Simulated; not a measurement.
# BH₂+ (singlet): B97M-V, PBE0 over a scan of the distance B1–H2, cc-pVQZ

How well do these functionals follow the top wave-function level for BH₂+ (singlet) over a scan of the distance B1–H2?

Method: cc-pVQZ, all electrons in the functionals; program: unnamed code, Gaussian basis.

Plan: B97M-V, PBE0, at 0.961 Å; 1.070 Å; 1.179 Å; 1.273 Å; 1.449 Å; 1.609 Å; 1.850 Å; 2.208 Å; 2.629 Å; 3.261 Å; 4.099 Å.

### Step 1. The system

The geometry derives from a PBE0/def2-TZVP stationary point (not a proven minimum). One bond is set to the value named and the two fragments are kept rigid.

3 atoms, charge 1, spin multiplicity 1.

Atoms are counted from 1 here; the program's logs count them from 0.

Bond lengths: B1–H2 1.179 Å, B1–H3 1.179 Å. Angles: H2–B1–H3 180.0°.

No dispersion term is added; B97M-V holds VV10 nonlocal correlation.

The geometry shown and the zero of energy belong to the point 1.179 Å. The yardstick, FCI, and other wave-function levels (R restricted, U unrestricted, valence and pair active spaces) come from earlier runs.

### Step 2. B97M-V, 0.961 Å

File in.yaml:

```yaml
crystal:
  periodic: [false, false, false]
  atoms:
    - {symbol: B, position_ang: [0.000000, 0.000000, -0.072727]}
    - {symbol: H, position_ang: [0.000000, 0.000000, -1.033727]}
    - {symbol: H, position_ang: [0.000000, 0.000000, 1.106454]}
basis:
  gaussian: {orbitals: cc-pVQZ}
total_charge: 1
hamiltonian: {xc: {name: B97M-V}}
```

Command:

```bash
$ dft run in.yaml --threads 2 --pin off --events-out ev --progress --plain --max-ram 24576MiB --backend cuda --devices 0, --max-vram 18GiB
```

Standard output (excerpt; [...] marks lines left out):

```text
Functional definition: B97M-V
  name "B97M-V"
  cite "Mardirossian & Head-Gordon, J. Chem. Phys. 142, 074111 (2015) doi:10.1063/1.4907719"
  cite "Becke, J. Chem. Phys. 107, 8554 (1997) doi:10.1063/1.475007"
  cite "Vydrov & Van Voorhis, J. Chem. Phys. 133, 244103 (2010) doi:10.1063/1.3521275"
  # Of w^i u^j: cxij and so on, Table III.
[...]
  gx(w, u) = cx00 + cx01*u + cx02*u^2 + (cx10 + cx11*u)*w
  gss(w, u) = css00 + css02*u^2 + css10*w + (css32*w^3 + css42*w^4)*u^2
  gos(w, u) = cos00 + cos01*u + cos03*u^3 + cos10*w + cos32*w^3*u^2
[...]
      + integral(e_c_pw_mod_opposite_spin*gos(b97_w_opposite, b97_u_opposite)) + vv10(b, c)
292 factors; their error is unknown
[...]
mean field -696.90997715 eV, -25.6109692778 hartree, gradient 3.4e-5 eV, S^2 0.000000; 0 other end points of the search recorded, 0 dependent functions left out
reference -696.91001554 eV, -25.6109706885 hartree; 3, 3 occupied and 112, 112 virtual orbitals, 292 factors
Total energy: -696.91001554 eV, -25.6109706885 hartree
```

Wall time 7.5 s (1 × H100 (card shared with other runs) with 2 threads of AMD EPYC 7R13, shared host); peak host memory 0.76 GiB.

### Step 3. B97M-V, 1.070 Å

File in.yaml:

```yaml
crystal:
  periodic: [false, false, false]
  atoms:
    - {symbol: B, position_ang: [0.000000, 0.000000, -0.036394]}
    - {symbol: H, position_ang: [0.000000, 0.000000, -1.106394]}
    - {symbol: H, position_ang: [0.000000, 0.000000, 1.142787]}
basis:
  gaussian: {orbitals: cc-pVQZ}
total_charge: 1
hamiltonian: {xc: {name: B97M-V}}
```

Launched as before.

Standard output (excerpt; [...] marks lines left out):

```text
Functional definition: B97M-V
  name "B97M-V"
  cite "Mardirossian & Head-Gordon, J. Chem. Phys. 142, 074111 (2015) doi:10.1063/1.4907719"
  cite "Becke, J. Chem. Phys. 107, 8554 (1997) doi:10.1063/1.475007"
  cite "Vydrov & Van Voorhis, J. Chem. Phys. 133, 244103 (2010) doi:10.1063/1.3521275"
  # Of w^i u^j: cxij and so on, Table III.
[...]
  gx(w, u) = cx00 + cx01*u + cx02*u^2 + (cx10 + cx11*u)*w
[...]
  gos(w, u) = cos00 + cos01*u + cos03*u^3 + cos10*w + cos32*w^3*u^2
[...]
      + integral(e_c_pw_mod_opposite_spin*gos(b97_w_opposite, b97_u_opposite)) + vv10(b, c)
292 factors; their error is unknown
[...]
mean field -697.58084416 eV, -25.6356231855 hartree, gradient 4.4e-5 eV, S^2 0.000000; 0 other end points of the search recorded, 0 dependent functions left out
reference -697.58088379 eV, -25.6356246420 hartree; 3, 3 occupied and 112, 112 virtual orbitals, 292 factors
Total energy: -697.58088379 eV, -25.6356246420 hartree
```

Run time: 6 s. Hardware: 1 × H100 (card shared with other runs) with 2 threads of AMD EPYC 7R13, shared host; peak host memory 0.76 GiB.

### Step 4. B97M-V, 1.179 Å

File in.yaml:

```yaml
crystal:
  periodic: [false, false, false]
  atoms:
    - {symbol: B, position_ang: [0.000000, 0.000000, 0.000000]}
    - {symbol: H, position_ang: [0.000000, 0.000000, -1.179181]}
    - {symbol: H, position_ang: [0.000000, 0.000000, 1.179181]}
basis:
  gaussian: {orbitals: cc-pVQZ}
total_charge: 1
hamiltonian: {xc: {name: B97M-V}}
```

Launched as before.

Standard output (excerpt; [...] marks lines left out):

```text
Functional definition: B97M-V
  name "B97M-V"
  cite "Mardirossian & Head-Gordon, J. Chem. Phys. 142, 074111 (2015) doi:10.1063/1.4907719"
  cite "Becke, J. Chem. Phys. 107, 8554 (1997) doi:10.1063/1.475007"
  cite "Vydrov & Van Voorhis, J. Chem. Phys. 133, 244103 (2010) doi:10.1063/1.3521275"
  # Of w^i u^j: cxij and so on, Table III.
[...]
  gx(w, u) = cx00 + cx01*u + cx02*u^2 + (cx10 + cx11*u)*w
[...]
  gos(w, u) = cos00 + cos01*u + cos03*u^3 + cos10*w + cos32*w^3*u^2
[...]
      + integral(e_c_pw_mod_opposite_spin*gos(b97_w_opposite, b97_u_opposite)) + vv10(b, c)
292 factors; their error is unknown
[...]
mean field -697.71603498 eV, -25.6405913566 hartree, gradient 5.6e-6 eV, S^2 0.000000; 0 other end points of the search recorded, 0 dependent functions left out
reference -697.71607577 eV, -25.6405928555 hartree; 3, 3 occupied and 112, 112 virtual orbitals, 292 factors
Total energy: -697.71607577 eV, -25.6405928555 hartree
```

Run time: 9 s. Hardware: 1 × H100 (card shared with other runs) with 2 threads of AMD EPYC 7R13, shared host; peak host memory 0.76 GiB.

### Step 5. B97M-V, 1.273 Å

File in.yaml:

```yaml
crystal:
  periodic: [false, false, false]
  atoms:
    - {symbol: B, position_ang: [0.000000, 0.000000, 0.031273]}
    - {symbol: H, position_ang: [0.000000, 0.000000, -1.241727]}
    - {symbol: H, position_ang: [0.000000, 0.000000, 1.210454]}
basis:
  gaussian: {orbitals: cc-pVQZ}
total_charge: 1
hamiltonian: {xc: {name: B97M-V}}
```

Same command.

Standard output (excerpt; [...] marks lines left out):

```text
Functional definition: B97M-V
  name "B97M-V"
  cite "Mardirossian & Head-Gordon, J. Chem. Phys. 142, 074111 (2015) doi:10.1063/1.4907719"
  cite "Becke, J. Chem. Phys. 107, 8554 (1997) doi:10.1063/1.475007"
  cite "Vydrov & Van Voorhis, J. Chem. Phys. 133, 244103 (2010) doi:10.1063/1.3521275"
  # Of w^i u^j: cxij and so on, Table III.
[...]
  gx(w, u) = cx00 + cx01*u + cx02*u^2 + (cx10 + cx11*u)*w
[...]
  gos(w, u) = cos00 + cos01*u + cos03*u^3 + cos10*w + cos32*w^3*u^2
[...]
      + integral(e_c_pw_mod_opposite_spin*gos(b97_w_opposite, b97_u_opposite)) + vv10(b, c)
292 factors; their error is unknown
[...]
mean field -697.57703995 eV, -25.6354833836 hartree, gradient 1.9e-5 eV, S^2 0.000000; 0 other end points of the search recorded, 0 dependent functions left out
reference -697.57708175 eV, -25.6354849195 hartree; 3, 3 occupied and 112, 112 virtual orbitals, 292 factors
Total energy: -697.57708175 eV, -25.6354849195 hartree
```

Wall time 7.5 s (1 × H100 (card shared with other runs) with 2 threads of AMD EPYC 7R13, shared host); peak host memory 0.77 GiB.

From 1.179 Å: +13.4 kJ/mol.

### Step 6. B97M-V, 1.449 Å

File in.yaml:

```yaml
crystal:
  periodic: [false, false, false]
  atoms:
    - {symbol: B, position_ang: [0.000000, 0.000000, 0.089940]}
    - {symbol: H, position_ang: [0.000000, 0.000000, -1.359060]}
    - {symbol: H, position_ang: [0.000000, 0.000000, 1.269121]}
basis:
  gaussian: {orbitals: cc-pVQZ}
total_charge: 1
hamiltonian: {xc: {name: B97M-V}}
```

Same command.

Standard output (excerpt; [...] marks lines left out):

```text
Functional definition: B97M-V
  name "B97M-V"
  cite "Mardirossian & Head-Gordon, J. Chem. Phys. 142, 074111 (2015) doi:10.1063/1.4907719"
  cite "Becke, J. Chem. Phys. 107, 8554 (1997) doi:10.1063/1.475007"
  cite "Vydrov & Van Voorhis, J. Chem. Phys. 133, 244103 (2010) doi:10.1063/1.3521275"
  # Of w^i u^j: cxij and so on, Table III.
[...]
  gx(w, u) = cx00 + cx01*u + cx02*u^2 + (cx10 + cx11*u)*w
[...]
  gos(w, u) = cos00 + cos01*u + cos03*u^3 + cos10*w + cos32*w^3*u^2
[...]
      + integral(e_c_pw_mod_opposite_spin*gos(b97_w_opposite, b97_u_opposite)) + vv10(b, c)
292 factors; their error is unknown
[...]
mean field -696.98438975 eV, -25.6137038905 hartree, gradient 1.1e-5 eV, S^2 0.000000; 0 other end points of the search recorded, 0 dependent functions left out
reference -696.98443353 eV, -25.6137054994 hartree; 3, 3 occupied and 112, 112 virtual orbitals, 292 factors
Total energy: -696.98443353 eV, -25.6137054994 hartree
```

Run time: 6 s. Hardware: 1 × H100 (card shared with other runs) with 2 threads of AMD EPYC 7R13, shared host; peak host memory 0.77 GiB.

From 1.179 Å: +70.6 kJ/mol.

### Step 7. B97M-V, 1.609 Å

File in.yaml:

```yaml
crystal:
  periodic: [false, false, false]
  atoms:
    - {symbol: B, position_ang: [0.000000, 0.000000, 0.143273]}
    - {symbol: H, position_ang: [0.000000, 0.000000, -1.465727]}
    - {symbol: H, position_ang: [0.000000, 0.000000, 1.322454]}
basis:
  gaussian: {orbitals: cc-pVQZ}
total_charge: 1
hamiltonian: {xc: {name: B97M-V}}
```

Same command.

Standard output (excerpt; [...] marks lines left out):

```text
Functional definition: B97M-V
  name "B97M-V"
  cite "Mardirossian & Head-Gordon, J. Chem. Phys. 142, 074111 (2015) doi:10.1063/1.4907719"
  cite "Becke, J. Chem. Phys. 107, 8554 (1997) doi:10.1063/1.475007"
  cite "Vydrov & Van Voorhis, J. Chem. Phys. 133, 244103 (2010) doi:10.1063/1.3521275"
  # Of w^i u^j: cxij and so on, Table III.
[...]
  gx(w, u) = cx00 + cx01*u + cx02*u^2 + (cx10 + cx11*u)*w
[...]
  gos(w, u) = cos00 + cos01*u + cos03*u^3 + cos10*w + cos32*w^3*u^2
[...]
      + integral(e_c_pw_mod_opposite_spin*gos(b97_w_opposite, b97_u_opposite)) + vv10(b, c)
292 factors; their error is unknown
[...]
mean field -696.28953327 eV, -25.5881683855 hartree, gradient 7.8e-5 eV, S^2 0.000000; 0 other end points of the search recorded, 0 dependent functions left out
reference -696.28957881 eV, -25.5881700592 hartree; 3, 3 occupied and 112, 112 virtual orbitals, 292 factors
Total energy: -696.28957881 eV, -25.5881700592 hartree
```

Run time: 9.5 s. Hardware: 1 × H100 (card shared with other runs) with 2 threads of AMD EPYC 7R13, shared host; peak host memory 0.76 GiB.

From 1.179 Å: +137.6 kJ/mol.

### Step 8. B97M-V, 1.850 Å

File in.yaml:

```yaml
crystal:
  periodic: [false, false, false]
  atoms:
    - {symbol: B, position_ang: [0.000000, 0.000000, 0.223606]}
    - {symbol: H, position_ang: [0.000000, 0.000000, -1.626394]}
    - {symbol: H, position_ang: [0.000000, 0.000000, 1.402787]}
basis:
  gaussian: {orbitals: cc-pVQZ}
total_charge: 1
magnetization: {spin_polarized: true, initial_magnetization: 0}
hamiltonian: {xc: {name: B97M-V}}
```

The command is unchanged.

Standard output (excerpt; [...] marks lines left out):

```text
Functional definition: B97M-V
  name "B97M-V"
  cite "Mardirossian & Head-Gordon, J. Chem. Phys. 142, 074111 (2015) doi:10.1063/1.4907719"
  cite "Becke, J. Chem. Phys. 107, 8554 (1997) doi:10.1063/1.475007"
  cite "Vydrov & Van Voorhis, J. Chem. Phys. 133, 244103 (2010) doi:10.1063/1.3521275"
  # Of w^i u^j: cxij and so on, Table III.
[...]
  gx(w, u) = cx00 + cx01*u + cx02*u^2 + (cx10 + cx11*u)*w
[...]
  gos(w, u) = cos00 + cos01*u + cos03*u^3 + cos10*w + cos32*w^3*u^2
[...]
      + integral(e_c_pw_mod_opposite_spin*gos(b97_w_opposite, b97_u_opposite)) + vv10(b, c)
292 factors; their error is unknown
[...]
mean field -695.25869493 eV, -25.5502857752 hartree, gradient 1.7e-5 eV, S^2 0.000000; 1 other end points of the search recorded, 0 dependent functions left out
reference -695.25874235 eV, -25.5502875182 hartree; 3, 3 occupied and 112, 112 virtual orbitals, 292 factors
Total energy: -695.25874235 eV, -25.5502875182 hartree
```

It took 12 s on 1 × H100 (card shared with other runs) with 2 threads of AMD EPYC 7R13, shared host; peak host memory 0.79 GiB.

From the report: ⟨S²⟩ of the determinant 0.000 (pure singlet: 0.00).

From 1.179 Å: +237.1 kJ/mol.

### Step 9. B97M-V, 2.208 Å

File in.yaml:

```yaml
crystal:
  periodic: [false, false, false]
  atoms:
    - {symbol: B, position_ang: [0.000000, 0.000000, 0.342940]}
    - {symbol: H, position_ang: [0.000000, 0.000000, -1.865060]}
    - {symbol: H, position_ang: [0.000000, 0.000000, 1.522121]}
basis:
  gaussian: {orbitals: cc-pVQZ}
total_charge: 1
magnetization: {spin_polarized: true, initial_magnetization: 0}
hamiltonian: {xc: {name: B97M-V}}
```

Same command.

Standard output (excerpt; [...] marks lines left out):

```text
Functional definition: B97M-V
  name "B97M-V"
  cite "Mardirossian & Head-Gordon, J. Chem. Phys. 142, 074111 (2015) doi:10.1063/1.4907719"
  cite "Becke, J. Chem. Phys. 107, 8554 (1997) doi:10.1063/1.475007"
  cite "Vydrov & Van Voorhis, J. Chem. Phys. 133, 244103 (2010) doi:10.1063/1.3521275"
  # Of w^i u^j: cxij and so on, Table III.
[...]
  gx(w, u) = cx00 + cx01*u + cx02*u^2 + (cx10 + cx11*u)*w
[...]
  gos(w, u) = cos00 + cos01*u + cos03*u^3 + cos10*w + cos32*w^3*u^2
[...]
      + integral(e_c_pw_mod_opposite_spin*gos(b97_w_opposite, b97_u_opposite)) + vv10(b, c)
292 factors; their error is unknown
[...]
mean field -694.04914492 eV, -25.5058356324 hartree, gradient 2.7e-5 eV, S^2 0.128166; 3 other end points of the search recorded, 0 dependent functions left out
reference -694.04919459 eV, -25.5058374577 hartree; 3, 3 occupied and 112, 112 virtual orbitals, 292 factors
Total energy: -694.04919459 eV, -25.5058374577 hartree
```

It took 9.5 s on 1 × H100 (card shared with other runs) with 2 threads of AMD EPYC 7R13, shared host; peak host memory 0.78 GiB.

From the report: ⟨S²⟩ of the determinant 0.128 (pure singlet: 0.00).

From 1.179 Å: +353.8 kJ/mol.

### Step 10. B97M-V, 2.629 Å

File in.yaml:

```yaml
crystal:
  periodic: [false, false, false]
  atoms:
    - {symbol: B, position_ang: [0.000000, 0.000000, 0.483273]}
    - {symbol: H, position_ang: [0.000000, 0.000000, -2.145727]}
    - {symbol: H, position_ang: [0.000000, 0.000000, 1.662454]}
basis:
  gaussian: {orbitals: cc-pVQZ}
total_charge: 1
magnetization: {spin_polarized: true, initial_magnetization: 0}
hamiltonian: {xc: {name: B97M-V}}
```

Same command.

Standard output (excerpt; [...] marks lines left out):

```text
Functional definition: B97M-V
  name "B97M-V"
  cite "Mardirossian & Head-Gordon, J. Chem. Phys. 142, 074111 (2015) doi:10.1063/1.4907719"
  cite "Becke, J. Chem. Phys. 107, 8554 (1997) doi:10.1063/1.475007"
  cite "Vydrov & Van Voorhis, J. Chem. Phys. 133, 244103 (2010) doi:10.1063/1.3521275"
  # Of w^i u^j: cxij and so on, Table III.
[...]
  gx(w, u) = cx00 + cx01*u + cx02*u^2 + (cx10 + cx11*u)*w
[...]
  gos(w, u) = cos00 + cos01*u + cos03*u^3 + cos10*w + cos32*w^3*u^2
[...]
      + integral(e_c_pw_mod_opposite_spin*gos(b97_w_opposite, b97_u_opposite)) + vv10(b, c)
292 factors; their error is unknown
[...]
mean field -693.26740573 eV, -25.4771072471 hartree, gradient 9.2e-6 eV, S^2 0.519987; 3 other end points of the search recorded, 0 dependent functions left out
reference -693.26745920 eV, -25.4771092121 hartree; 3, 3 occupied and 112, 112 virtual orbitals, 292 factors
Total energy: -693.26745920 eV, -25.4771092121 hartree
```

Run time: 14 s. Hardware: 1 × H100 (card shared with other runs) with 2 threads of AMD EPYC 7R13, shared host; peak host memory 0.79 GiB.

From the report: ⟨S²⟩ of the determinant 0.520 (pure singlet: 0.00). The determinant is far from a pure spin state, so its energy mixes those of several spin states (harmless only where they are near-degenerate, as at dissociation).

From 1.179 Å: +429.2 kJ/mol.

### Step 11. B97M-V, 3.261 Å

File in.yaml:

```yaml
crystal:
  periodic: [false, false, false]
  atoms:
    - {symbol: B, position_ang: [0.000000, 0.000000, 0.693940]}
    - {symbol: H, position_ang: [0.000000, 0.000000, -2.567060]}
    - {symbol: H, position_ang: [0.000000, 0.000000, 1.873121]}
basis:
  gaussian: {orbitals: cc-pVQZ}
total_charge: 1
magnetization: {spin_polarized: true, initial_magnetization: 0}
hamiltonian: {xc: {name: B97M-V}}
```

Launched as before.

Standard output (excerpt; [...] marks lines left out):

```text
Functional definition: B97M-V
  name "B97M-V"
  cite "Mardirossian & Head-Gordon, J. Chem. Phys. 142, 074111 (2015) doi:10.1063/1.4907719"
  cite "Becke, J. Chem. Phys. 107, 8554 (1997) doi:10.1063/1.475007"
  cite "Vydrov & Van Voorhis, J. Chem. Phys. 133, 244103 (2010) doi:10.1063/1.3521275"
  # Of w^i u^j: cxij and so on, Table III.
[...]
  gx(w, u) = cx00 + cx01*u + cx02*u^2 + (cx10 + cx11*u)*w
[...]
  gos(w, u) = cos00 + cos01*u + cos03*u^3 + cos10*w + cos32*w^3*u^2
[...]
      + integral(e_c_pw_mod_opposite_spin*gos(b97_w_opposite, b97_u_opposite)) + vv10(b, c)
292 factors; their error is unknown
[...]
mean field -692.86434009 eV, -25.4622948579 hartree, gradient 1.6e-5 eV, S^2 0.748568; 2 other end points of the search recorded, 0 dependent functions left out
reference -692.86439838 eV, -25.4622970001 hartree; 3, 3 occupied and 112, 112 virtual orbitals, 292 factors
Total energy: -692.86439838 eV, -25.4622970001 hartree
```

It took 32 s on 1 × H100 (card shared with other runs) with 2 threads of AMD EPYC 7R13, shared host; peak host memory 0.79 GiB.

From the report: ⟨S²⟩ of the determinant 0.749 (pure singlet: 0.00). The determinant is far from a pure spin state, so its energy mixes those of several spin states (harmless only where they are near-degenerate, as at dissociation).

From 1.179 Å: +468.1 kJ/mol.

(Part 1 of 3 ends here.)
